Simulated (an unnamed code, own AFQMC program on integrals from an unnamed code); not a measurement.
# AlBH (doublet): AFQMC on the coupled-cluster ladder at angle B1–Al2–H3 = 125.0°, 6-31G, part 2 of 3

unnamed code, Gaussian basis, and an in-house AFQMC program on its integrals; all values are calculated; 6-31G, frozen cores. Earlier steps stand in the parts before.

## (14) Phaseless AFQMC, CISD trial on ROHF

It reads the integrals that the CCSD(T) run on this determinant wrote.

Launch:

```console
> afqmc ham --method phaseless --trial cisd --walkers 4000 --populations 20 --least-time 60 --time-step 0.005 --steps-per-block 50 --equilibration-blocks 28 --max-blocks 4000 --target-error 0.00016 --factor-cut 1e-05 --start spin_pure --seed 3913 --release-times 0.24,0.51,0.99,1.62,2.4 --release-step 0.03 --release-every 3 --taylor-order 6
```

The program printed:

```text
orbitals 18  electrons 4 3  factors 108 of 296
reference energy -266.93623116 Eh
CCSD correlation -0.12122583 Eh in 26 cycles, weight of the determinant in the CISD state 0.7367
energy of the start -267.057463 Eh
 block  time / (1/Eh)  mean weight  energy / Eh
     1     0.250  0.9998  -267.056539
     2     0.500  0.9999  -267.056532
     3     0.750  0.9999  -267.057045
     4     1.000  1.0001  -267.057519
     5     1.250  1.0000  -267.058116
     6     1.500  0.9999  -267.058722
     7     1.750  1.0000  -267.059306
     8     2.000  1.0000  -267.059938
     9     2.250  1.0000  -267.060194
    10     2.500  1.0000  -267.060678
    11     2.750  1.0001  -267.060826
    13     3.250  1.0001  -267.060839
    15     3.750  1.0000  -267.062330
    17     4.250  1.0001  -267.062918
    19     4.750  0.9999  -267.063227
    21     5.250  0.9999  -267.063952
    23     5.750  0.9999  -267.063756
    25     6.250  0.9999  -267.062954
    27     6.750  1.0002  -267.063511
    29     7.250  0.9999  -267.062869
    31     7.750  1.0000  -267.062831
    33     8.250  1.0001  -267.063975
    35     8.750  0.9999  -267.063854
    37     9.250  0.9999  -267.063622
    39     9.750  1.0000  -267.064332
    41    10.250  1.0001  -267.063097
    43    10.750  1.0001  -267.063178
    45    11.250  1.0000  -267.062374
    47    11.750  1.0000  -267.063306
    49    12.250  1.0001  -267.062825
    51    12.750  1.0000  -267.062837
    53    13.250  1.0000  -267.063122
    55    13.750  0.9999  -267.064133
    57    14.250  1.0001  -267.064385
    59    14.750  0.9998  -267.062903
    61    15.250  1.0000  -267.063374
    63    15.750  1.0001  -267.068853
    65    16.250  1.0002  -267.062977
    67    16.750  0.9999  -267.063004
    69    17.250  1.0001  -267.062330
    71    17.750  0.9999  -267.062294
    73    18.250  0.9997  -267.062107
    75    18.750  1.0002  -267.062351
    77    19.250  1.0000  -267.062740
    79    19.750  1.0001  -267.062755
    81    20.250  1.0001  -267.062123
    83    20.750  1.0001  -267.062723
    85    21.250  1.0000  -267.062392
    87    21.750  1.0000  -267.062562
    89    22.250  1.0000  -267.062636
    91    22.750  1.0001  -267.062379
    93    23.250  0.9998  -267.062037
    95    23.750  1.0000  -267.062930
    97    24.250  1.0001  -267.062565
    99    24.750  1.0001  -267.062018
   101    25.250  1.0001  -267.062222
   103    25.750  0.9999  -267.061936
   105    26.250  1.0000  -267.062226
   107    26.750  1.0000  -267.062505
error from the spread of 20 populations
released: time / (1/Eh)  energy / Eh  error  mean overlap
  0.24  -267.063283  0.000148  0.9994
  0.51  -267.046878  0.016727  0.9988
  0.99  -267.062859  0.000951  0.9995
  1.62  -267.064203  0.000121  0.9992
  2.40  -267.064527  0.000124  0.9977
energy -267.062959 +/- 0.000155 Eh
```

Energy -7267.1533 ± 0.0042 eV. The run doesn't count as converged. Caveats: constraint bias not in the error; halves of the run differ.

## (15) Phaseless AFQMC, single-determinant trial on ROHF

It reads the integrals that the CCSD(T) run on this determinant wrote.

Launch:

```console
> afqmc ham --method phaseless --trial hf --walkers 4000 --populations 20 --least-time 40 --time-step 0.005 --steps-per-block 20 --equilibration-blocks 112 --max-blocks 4000 --target-error 0.0008 --factor-cut 1e-05 --start spin_pure --seed 3987 --taylor-order 6
```

The program printed:

```text
orbitals 18  electrons 4 3  factors 108 of 296
reference energy -266.93623116 Eh
CCSD correlation -0.12122583 Eh in 26 cycles, weight of the determinant in the CISD state 0.7367
energy of the start -266.936231 Eh
 block  time / (1/Eh)  mean weight  energy / Eh
     1     0.100  1.0003  -266.946980
     2     0.200  1.0003  -266.956060
     3     0.300  1.0004  -266.964251
     4     0.400  1.0005  -266.971025
     5     0.500  1.0004  -266.977324
     6     0.600  1.0004  -266.983252
     7     0.700  1.0004  -266.987907
     8     0.800  1.0003  -266.992753
     9     0.900  1.0003  -266.996466
    10     1.000  1.0001  -267.000371
    13     1.300  1.0002  -267.010470
    19     1.900  1.0001  -267.025641
    25     2.500  1.0001  -267.034125
    31     3.100  1.0000  -267.038108
    37     3.700  1.0000  -267.043793
    43     4.300  1.0000  -267.049038
    49     4.900  1.0000  -267.048599
    55     5.500  1.0001  -267.050401
    61     6.100  1.0000  -267.048905
    67     6.700  1.0001  -267.049042
    73     7.300  1.0002  -267.049713
    79     7.900  1.0001  -267.055110
    85     8.500  0.9999  -267.056846
    91     9.100  1.0001  -267.052095
    97     9.700  1.0000  -267.049138
   103    10.300  1.0001  -267.054941
   109    10.900  1.0001  -267.049639
   115    11.500  1.0002  -267.056945
   121    12.100  1.0000  -267.049430
   127    12.700  0.9999  -267.055574
   133    13.300  0.9998  -267.049756
   139    13.900  0.9999  -267.053850
   145    14.500  1.0001  -267.051785
   151    15.100  0.9997  -267.049294
   157    15.700  0.9998  -267.049417
   163    16.300  1.0000  -267.052101
   169    16.900  1.0001  -267.052170
   175    17.500  1.0000  -267.051632
   181    18.100  1.0002  -267.052482
   187    18.700  1.0001  -267.053895
   193    19.300  1.0000  -267.051652
   199    19.900  0.9999  -267.054114
   205    20.500  1.0001  -267.055660
   211    21.100  1.0003  -267.056776
   217    21.700  1.0000  -267.054419
   223    22.300  1.0001  -267.051285
   229    22.900  0.9999  -267.047989
   235    23.500  0.9998  -267.048945
   241    24.100  1.0000  -267.046802
   247    24.700  0.9999  -267.045031
   253    25.300  0.9999  -267.043521
   259    25.900  0.9998  -267.046121
error from the spread of 20 populations
energy -267.051437 +/- 0.000783 Eh
```

Energy -7266.8398 ± 0.0213 eV. Caveats: constraint bias not in the error.

## (16) Phaseless AFQMC, first-order trial on ROHF (settings varied)

It reads the integrals that the CCSD(T) run on this determinant wrote.

Launch:

```console
> afqmc ham --method phaseless --trial mp1 --walkers 20 --populations 1 --least-time 40 --time-step 0.0025 --steps-per-block 50 --equilibration-blocks 80 --max-blocks 160 --target-error 0.00064 --factor-cut 1e-05 --start spin_pure --seed 7863 --taylor-order 6
```

The program printed:

```text
orbitals 18  electrons 4 3  factors 108 of 296
reference energy -266.93623116 Eh
CCSD correlation -0.12122583 Eh in 26 cycles, weight of the determinant in the CISD state 0.7367
energy of the start -267.017657 Eh
 block  time / (1/Eh)  mean weight  energy / Eh
     1     0.125  0.9998  -267.020645
     2     0.250  0.9996  -267.025054
     3     0.375  0.9997  -267.025703
     4     0.500  0.9998  -267.027452
     5     0.625  1.0001  -267.028465
     6     0.750  1.0001  -267.027769
     7     0.875  1.0004  -267.029241
     8     1.000  0.9998  -267.031744
     9     1.125  1.0003  -267.033082
    10     1.250  1.0002  -267.031484
    13     1.625  1.0001  -267.035277
    19     2.375  1.0001  -267.036609
    25     3.125  1.0012  -267.038381
    31     3.875  1.0002  -267.053077
    37     4.625  1.0006  -267.052206
    43     5.375  1.0000  -267.072915
    49     6.125  1.0006  -267.050474
    55     6.875  1.0004  -267.048735
    61     7.625  1.0002  -267.051007
    67     8.375  0.9993  -267.058871
    73     9.125  1.0002  -267.059972
    79     9.875  0.9991  -267.052219
    85    10.625  0.9998  -267.052615
    91    11.375  0.9997  -267.067088
    97    12.125  0.9996  -267.051885
   103    12.875  0.9997  -267.058813
   109    13.625  0.9997  -267.074047
   115    14.375  1.0009  -267.048974
   121    15.125  1.0004  -267.054517
   127    15.875  0.9996  -267.052199
   133    16.625  0.9984  -267.056630
   139    17.375  1.0000  -267.052585
   145    18.125  1.0009  -267.054351
   151    18.875  1.0000  -267.057335
   157    19.625  0.9999  -267.056019
   163    20.375  1.0002  -267.061696
   169    21.125  0.9999  -267.062488
   175    21.875  1.0007  -267.064890
   181    22.625  1.0003  -267.060282
   187    23.375  1.0001  -267.050720
   193    24.125  1.0006  -267.060363
   199    24.875  1.0003  -267.048058
   205    25.625  0.9995  -267.044648
   211    26.375  0.9995  -267.039633
   217    27.125  1.0004  -267.048224
   223    27.875  0.9979  -267.054135
   229    28.625  0.9998  -267.051968
   235    29.375  0.9994  -267.055839
blocks merged  error / Eh  count
     1  0.000620  160
     2  0.000821  80
     4  0.001098  40
     8  0.001406  20
    16  0.001665  10
energy -267.056941 +/- 0.001406 Eh
```

Energy -7266.9896 ± 0.0383 eV. The run doesn't count as converged. Caveats: constraint bias not in the error; error not settled; error above the target.

## (17) Phaseless AFQMC, CID trial on ROHF (settings varied)

It reads the integrals that the CCSD(T) run on this determinant wrote.

Launch:

```console
> afqmc ham --method phaseless --trial cid --walkers 160 --populations 1 --least-time 40 --time-step 0.02 --steps-per-block 25 --equilibration-blocks 12 --max-blocks 80 --target-error 0.00064 --factor-cut 0.001 --start determinant --seed 4102 --taylor-order 4
```

The program printed:

```text
orbitals 18  electrons 4 3  factors 79 of 296
reference energy -266.93623116 Eh
CCSD correlation -0.12124326 Eh in 26 cycles, weight of the determinant in the CISD state 0.7369
energy of the start -267.052276 Eh
 block  time / (1/Eh)  mean weight  energy / Eh
     1     0.500  1.0024  -267.050900
     2     1.000  0.9992  -267.051806
     3     1.500  0.9982  -267.053400
     4     2.000  0.9975  -267.053599
     5     2.500  1.0004  -267.055302
     6     3.000  0.9993  -267.058111
     7     3.500  0.9988  -267.058335
     8     4.000  0.9999  -267.058369
     9     4.500  1.0002  -267.059284
    10     5.000  1.0012  -267.056841
    11     5.500  0.9972  -267.060719
    13     6.500  1.0016  -267.059815
    15     7.500  1.0005  -267.063238
    17     8.500  1.0026  -267.059463
    19     9.500  1.0009  -267.058658
    21    10.500  1.0026  -267.061221
    23    11.500  0.9997  -267.059648
    25    12.500  0.9977  -267.060960
    27    13.500  0.9961  -267.064338
    29    14.500  0.9993  -267.061114
    31    15.500  0.9996  -267.063849
    33    16.500  0.9998  -267.065818
    35    17.500  1.0029  -267.066210
    37    18.500  0.9981  -267.063235
    39    19.500  1.0022  -267.065461
    41    20.500  1.0021  -267.067671
    43    21.500  1.0013  -267.066309
    45    22.500  0.9964  -267.066926
    47    23.500  0.9979  -267.065041
    49    24.500  0.9973  -267.063172
    51    25.500  1.0000  -267.064000
    53    26.500  0.9959  -267.064293
    55    27.500  1.0013  -267.062989
    57    28.500  1.0010  -267.065886
    59    29.500  1.0028  -267.063953
    61    30.500  1.0004  -267.066407
    63    31.500  1.0012  -267.062772
    65    32.500  0.9971  -267.063762
    67    33.500  1.0009  -267.063207
    69    34.500  1.0006  -267.060663
    71    35.500  1.0000  -267.062664
    73    36.500  1.0009  -267.061305
    75    37.500  1.0003  -267.059600
    77    38.500  0.9986  -267.063448
    79    39.500  1.0009  -267.065679
    81    40.500  1.0028  -267.063271
    83    41.500  1.0017  -267.064925
    85    42.500  0.9920  -267.063138
    87    43.500  1.0042  -267.062481
    89    44.500  0.9973  -267.065034
    91    45.500  1.0003  -267.062511
blocks merged  error / Eh  count
     1  0.000252  80
     2  0.000324  40
     4  0.000424  20
     8  0.000553  10
energy -267.063366 +/- 0.000424 Eh
```

Energy -7267.1644 ± 0.0115 eV. The run doesn't count as converged. Caveats: constraint bias not in the error; error not settled. The error still grows with block length (0.0088 to 0.0151 eV), so the bar may be too small.

## (18) CCSD(T) on UHF

in.yaml

```yaml
crystal:
  periodic: [false, false, false]
  atoms:
    - {symbol: B, position_ang: [0.000000, -0.138799, 1.515922]}
    - {symbol: Al, position_ang: [0.000000, 0.096806, -0.547327]}
    - {symbol: H, position_ang: [0.000000, -1.102664, -1.608146]}
basis:
  gaussian: {orbitals: 6-31G}
magnetization: {spin_polarized: true, initial_magnetization: 1}
correlation: {method: ccsd_t, electrons: outside_noble_gas, hamiltonian_folder: ham}
```

Launch:

```console
> dft run in.yaml --threads 1 --pin off --events-out ev --progress --plain --max-ram 15360MiB --backend cuda --devices 0, --max-vram 18GiB
```

The program printed, shortened:

```text
Functional definition: HF
  name "HF"
  cite "Fock, Z. Phys. 61, 126 (1930) doi:10.1007/BF01340294"
  parent pbe
[...]
296 factors; integrals over basis functions are off by at most 1.5e-4 eV
[...]
mean field -7264.94886222 eV, -266.9819463274 hartree, gradient 2.7e-6 eV, S^2 1.662951; 28 other end points of the search recorded, 0 dependent functions left out
[...]
reference -7264.94886222 eV, -266.9819463274 hartree; 4, 3 occupied and 14, 15 virtual orbitals, 296 factors
second order -1.27450075 eV of doubles, -0.00000000 eV of singles
cycle   1  -2.08088152 eV  change   -1.9e-6 eV  update   3.5e-6
cycle   2  -2.08088525 eV  change   -3.7e-6 eV  update   2.7e-6
perturbative correction -0.08423320 eV, -0.0030955129 hartree
Total energy: -7267.11398067 eV, -267.0615129628 hartree
```

Wall time 11 s (1 × NVIDIA H100 80GB HBM3 with 1 thread of AMD EPYC 7R13 (Zen 3), shared host); peak host memory 1.5 GiB.

From the report: ⟨S²⟩ of the determinant 1.663 (pure doublet: 0.75); correlation -2.1651 eV; T1 0.072; largest double amplitude 0.12. The determinant is far from a pure spin state, so its energy mixes those of several spin states (harmless only where they are near-degenerate, as at dissociation).

This run also writes the integrals to the folder ham.

## (19) Full CI

in.yaml

```yaml
hamiltonian:
  integrals:
    folder: ../ham
correlation: {method: fci}
```

Launched as before.

The program printed:

```text
Functional definition: HF
  name "HF"
  cite "Fock, Z. Phys. 61, 126 (1930) doi:10.1007/BF01340294"
  parent pbe
  exchange = exact_x
  correlation = 0
reference -7264.94886222 eV, -266.9819463274 hartree; 4, 3 occupied and 14, 15 virtual orbitals, 296 factors
state -7267.21183644 eV, -267.0651090960 hartree
Total energy: -7267.21183644 eV, -267.0651090960 hartree
```

Wall time 4.3 s (1 × NVIDIA H100 80GB HBM3 with 1 thread of AMD EPYC 7R13 (Zen 3), shared host); peak host memory 1.5 GiB.

From the report: 1,247,040 determinants.

## (20) CCSDT(Q) on UHF

in.yaml

```yaml
crystal:
  periodic: [false, false, false]
  atoms:
    - {symbol: B, position_ang: [0.000000, -0.138799, 1.515922]}
    - {symbol: Al, position_ang: [0.000000, 0.096806, -0.547327]}
    - {symbol: H, position_ang: [0.000000, -1.102664, -1.608146]}
basis:
  gaussian: {orbitals: 6-31G}
magnetization: {spin_polarized: true, initial_magnetization: 1}
correlation: {method: ccsdt_q, electrons: outside_noble_gas}
```

The command is unchanged.

The program printed, shortened:

```text
Functional definition: HF
  name "HF"
  cite "Fock, Z. Phys. 61, 126 (1930) doi:10.1007/BF01340294"
  parent pbe
[...]
510 factors; integrals over basis functions are off by at most 1.5e-7 eV
[...]
mean field -7264.94893930 eV, -266.9819491601 hartree, gradient 2.8e-6 eV, S^2 1.662953; 29 other end points of the search recorded, 0 dependent functions left out
[...]
reference -7264.94893930 eV, -266.9819491601 hartree; 4, 3 occupied and 14, 15 virtual orbitals, 510 factors
second order -1.27451036 eV of doubles, -0.00000000 eV of singles
cycle   1  -1.64515414 eV  change   -3.7e-1 eV  update   7.6e-2
[...]
cycle  55  -2.24515209 eV  change    7.4e-7 eV  update   5.6e-7
perturbative correction -0.01205340 eV, -0.0004429541 hartree
Total energy: -7267.20614479 eV, -267.0648999317 hartree
```

Run time: 9 s. Hardware: 1 × NVIDIA H100 80GB HBM3 with 1 thread of AMD EPYC 7R13 (Zen 3), shared host; peak host memory 1.5 GiB.

From the report: ⟨S²⟩ of the determinant 1.663 (pure doublet: 0.75); correlation -2.2572 eV; T1 0.109; largest double amplitude 0.18. The determinant is far from a pure spin state, so its energy mixes those of several spin states (harmless only where they are near-degenerate, as at dissociation).

## (21) CCSDTQ on UHF

in.yaml: that of step 20 with these lines changed.

```diff
@@ -9,2 +9,2 @@
 magnetization: {spin_polarized: true, initial_magnetization: 1}
-correlation: {method: ccsdt_q, electrons: outside_noble_gas}
+correlation: {method: ccsdtq, electrons: outside_noble_gas}
```

Launched as before.

The program printed, shortened:

```text
Functional definition: HF
  name "HF"
  cite "Fock, Z. Phys. 61, 126 (1930) doi:10.1007/BF01340294"
  parent pbe
[...]
510 factors; integrals over basis functions are off by at most 1.5e-7 eV
[...]
mean field -7264.94893930 eV, -266.9819491601 hartree, gradient 2.8e-6 eV, S^2 1.662953; 29 other end points of the search recorded, 0 dependent functions left out
[...]
6 core orbitals not correlated: weight in the atoms' cores, before any rotation towards them, 1.000 or more for the frozen orbitals, at most 0.000 for the correlated occupied ones
reference -7264.94893930 eV, -266.9819491601 hartree; 4, 3 occupied and 14, 15 virtual orbitals, 510 factors
second order -1.27451036 eV of doubles, -0.00000000 eV of singles
cycle   1  -1.64515482 eV  change   -3.7e-1 eV  update   7.6e-2
[...]
cycle   6  -2.26164711 eV  change    1.5e-7 eV  update   7.1e-8
Total energy: -7267.21058641 eV, -267.0650631584 hartree
```

Wall time 25 s (1 × NVIDIA H100 80GB HBM3 with 1 thread of AMD EPYC 7R13 (Zen 3), shared host); peak host memory 1.5 GiB.

From the report: ⟨S²⟩ of the determinant 1.663 (pure doublet: 0.75); correlation -2.2616 eV; T1 0.132; largest double amplitude 0.26. The determinant is far from a pure spin state, so its energy mixes those of several spin states (harmless only where they are near-degenerate, as at dissociation).

## (22) Phaseless AFQMC, CISD trial on UHF

It reads the integrals that the CCSD(T) run on this determinant wrote.

Launch:

```console
> afqmc ham --method phaseless --trial cisd --walkers 4000 --populations 20 --least-time 60 --time-step 0.005 --steps-per-block 50 --equilibration-blocks 28 --max-blocks 4000 --target-error 0.00016 --factor-cut 1e-05 --start spin_pure --seed 3913 --release-times 0.24,0.51,0.99,1.62,2.4 --release-step 0.03 --release-every 3 --taylor-order 6
```

The program printed:

```text
orbitals 18  electrons 4 3  factors 108 of 296
reference energy -266.98194633 Eh
CCSD correlation -0.07647104 Eh in 23 cycles, weight of the determinant in the CISD state 0.8179
energy of the start -267.047676 Eh
 block  time / (1/Eh)  mean weight  energy / Eh
     1     0.250  0.9999  -267.050671
     2     0.500  0.9999  -267.053060
     3     0.750  1.0000  -267.055125
     4     1.000  1.0001  -267.056498
     5     1.250  1.0000  -267.057691
     6     1.500  1.0000  -267.058659
     7     1.750  1.0001  -267.059495
     8     2.000  1.0000  -267.060411
     9     2.250  1.0000  -267.060789
    10     2.500  1.0000  -267.061230
    11     2.750  1.0001  -267.061733
    12     3.000  1.0001  -267.061816
    13     3.250  1.0001  -267.061800
    14     3.500  0.9998  -267.062472
    15     3.750  1.0000  -267.062741
    16     4.000  1.0001  -267.062978
    17     4.250  1.0001  -267.063477
    18     4.500  0.9998  -267.063823
    19     4.750  0.9999  -267.063781
    20     5.000  0.9999  -267.063732
    21     5.250  0.9999  -267.064080
    22     5.500  0.9998  -267.064140
    23     5.750  0.9999  -267.063696
    24     6.000  1.0000  -267.064068
    25     6.250  0.9998  -267.063771
    26     6.500  0.9999  -267.063936
    27     6.750  1.0000  -267.064076
    28     7.000  1.0000  -267.064058
    29     7.250  1.0000  -267.063950
    30     7.500  1.0001  -267.064486
    31     7.750  1.0000  -267.064628
    32     8.000  0.9998  -267.064916
    33     8.250  1.0002  -267.065103
    34     8.500  1.0001  -267.065033
    35     8.750  1.0000  -267.064597
    36     9.000  0.9999  -267.064556
    37     9.250  0.9999  -267.063923
    38     9.500  0.9999  -267.064060
    39     9.750  1.0000  -267.063872
    40    10.000  1.0001  -267.063924
    41    10.250  1.0000  -267.064176
    42    10.500  1.0001  -267.063882
    43    10.750  0.9999  -267.064160
    44    11.000  0.9997  -267.064410
    45    11.250  1.0002  -267.064141
    46    11.500  0.9998  -267.064139
    47    11.750  1.0000  -267.065911
    48    12.000  1.0000  -267.064283
    49    12.250  1.0001  -267.064462
    50    12.500  0.9998  -267.064109
    51    12.750  1.0000  -267.063837
    52    13.000  1.0000  -267.063806
    53    13.250  1.0000  -267.063872
    54    13.500  0.9999  -267.063699
    55    13.750  1.0001  -267.063716
    56    14.000  1.0001  -267.063905
    57    14.250  1.0001  -267.064346
    58    14.500  0.9998  -267.064423
    59    14.750  0.9998  -267.064169
    60    15.000  1.0001  -267.064475
    61    15.250  1.0001  -267.064062
    62    15.500  1.0002  -267.064130
    63    15.750  1.0000  -267.064219
    64    16.000  0.9998  -267.064177
    65    16.250  1.0002  -267.064085
    66    16.500  0.9998  -267.064408
    67    16.750  0.9997  -267.064220
    68    17.000  1.0003  -267.063810
    69    17.250  1.0001  -267.063897
    70    17.500  1.0001  -267.064897
    71    17.750  1.0002  -267.064633
    72    18.000  0.9999  -267.064087
    73    18.250  1.0002  -267.063917
    74    18.500  0.9999  -267.064145
    75    18.750  1.0003  -267.064080
    76    19.000  1.0000  -267.064286
    77    19.250  0.9997  -267.064114
    78    19.500  0.9999  -267.063693
error from the spread of 20 populations
released: time / (1/Eh)  energy / Eh  error  mean overlap
  0.24  -267.064404  0.000107  1.0012
  0.51  -267.064568  0.000107  1.0016
  0.99  -267.064652  0.000094  1.0030
  1.62  -267.064922  0.000090  1.0043
  2.40  -267.065146  0.000106  1.0032
energy -267.064237 +/- 0.000140 Eh
```

Energy -7267.1881 ± 0.0038 eV. Caveats: constraint bias not in the error.

(Continued in part 3 of 3.)
